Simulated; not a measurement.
## KI: computed property card

KI (rock salt, Fm-3m), a = b = c = 7.182 Å, α = β = γ = 90.00°; the cell used has 2 atoms.

Space group Fm-3m (No. 225), rock salt; conventional cell a = 7.182 Å, b = 7.182 Å, c = 7.182 Å, α = 90.00°, β = 90.00°, γ = 90.00°.

Method: PBE in a plane-wave PAW code. Structure relaxed to zero pressure with the same functional. Other levels are named where they apply.

**Cell and energy**

```json
{
 "volume_per_atom": "46.31 Å³",
 "density": "2.98 g/cm³",
 "Formation energy from the elements (no fitted shifts)": "-1502 meV/atom"
}
```

**Electronic structure**

```json
{
  "band_gap": "3.86 eV (direct)",
  "valence_band_maximum": "at Γ",
  "conduction_band_minimum": "at Γ",
  "electron_effective_mass": "0.34 mₑ (isotropic)",
  "Electron effective mass with spin–orbit coupling": "0.34 mₑ (isotropic)",
  "Hole effective mass, band 1 of 3 at the edge": "2.8 along [100], 2.8 along [110], 2.7 along [111] (mₑ)",
  "Hole effective mass, band 2 of 3 at the edge": "2.8 along [100], 2.7 along [110], 2.7 along [111] (mₑ)",
  "Hole effective mass, band 3 of 3 at the edge": "0.51 along [100], 0.51 along [110], 0.51 along [111] (mₑ)",
  "Hole effective mass with spin–orbit coupling, band 1 of 2 at the edge": "2.5 along [100], 2.5 along [110], 2.5 along [111] (mₑ)",
  "Hole effective mass with spin–orbit coupling, band 2 of 2 at the edge": "0.62 along [100], 0.62 along [110], 0.62 along [111] (mₑ)",
  "HSE06 gap on the PBE cell": "4.84 eV",
  "Gap with spin–orbit coupling": "3.54 eV"
}
```

**Mechanics**

```json
{
  "Bulk modulus (Birch–Murnaghan fit)": "10.6 GPa",
  "Pressure derivative B′": "4.8",
  "Elastic constants (relaxed ions, GPa)": "C11 = 24.1, C12 = 3.8, C44 = 3.8",
  "mechanical_stability": "stable (all eigenvalues of C positive)",
  "hill_bulk_and_shear_moduli": "10.6 and 5.7 GPa",
  "Young's modulus": "14.4 GPa",
  "Poisson's ratio": "0.27",
  "debye_temperature_from_the_elastic_constants": "127 K"
}
```

**Dielectric response**

```json
{
  "Electronic dielectric constant ε∞ (DFPT)": "2.80",
  "Static dielectric constant ε0 (ions relaxed, cell fixed)": "5.88",
  "Born charges (a third of the trace)": "K +1.16, I -1.16 e"
}
```

**Phonons**

```json
{
 "Highest zone-centre frequency (without LO–TO term)": "88 cm⁻¹",
 "zone_centre_stability": "no imaginary mode at Γ",
 "dynamical_stability_on_the_path": "stable (no imaginary branch)",
 "zero_point_energy": "12.7 meV/atom",
 "Vibrational entropy at 300 K": "55.4 J/(K·mol of atoms)"
}
```

**Charges**

```json
{
 "bader_charges": "K +0.82, I -0.82 e"
}
```

Measured values beside these (the calculation is for a static lattice, so differences also hold thermal and zero-point effects unless the basis says static lattice):

| quantity | measured | PBE | basis and source |
|---|---|---|---|
| gap (eV) | 6.10 | 3.86 (3.54 with spin–orbit coupling); HSE06 4.84 | temperature not stated; as given in arXiv:cond-mat/9809176 |
| B₀ (GPa) | 12.7 | 10.6 | 0 K or low temperature; 4 K; as given in Klaus Doll, Hermann Stoll, Physical review. B, Condensed matter (1998), arXiv:cond-mat/9801031 |
| ε∞ | 2.65 | 2.80 | room temperature; 297 K; as given in H. H. Li, Journal of Physical and Chemical Reference Data (1976), doi:10.1063/1.555536 |
| ε0 | 5.10 | 5.88 | temperature not stated; as given in Anton Stupka, Canadian Journal of Physics (2014), arXiv:1601.08107 |
| K_Hill (GPa) | 12.2 | 10.6 | temperature not stated; as given in Cormac Toher, Corey Oses, Jose J. Plata et al., Physical Review Materials (2017), arXiv:1611.05714 |
| G_Hill (GPa) | 6.0 | 5.7 | temperature not stated; as given in Cormac Toher, Corey Oses, Jose J. Plata et al., Physical Review Materials (2017), arXiv:1611.05714 |
| C11 (GPa) | 27.6 | 24.1 | temperature not stated; as given in arXiv:1811.08464 |
| C12 (GPa) | 4.5 | 3.8 | temperature not stated; as given in arXiv:1811.08464 |
| C44 (GPa) | 3.7 | 3.8 | temperature not stated; as given in arXiv:1811.08464 |

The PBE relaxation kept the symmetry of its start. The references are the lowest solids computed at this level, not always the standard phases. Spin–orbit coupling is left out wherever it is not named.

Potentials: the later of the program's two PAW sets.
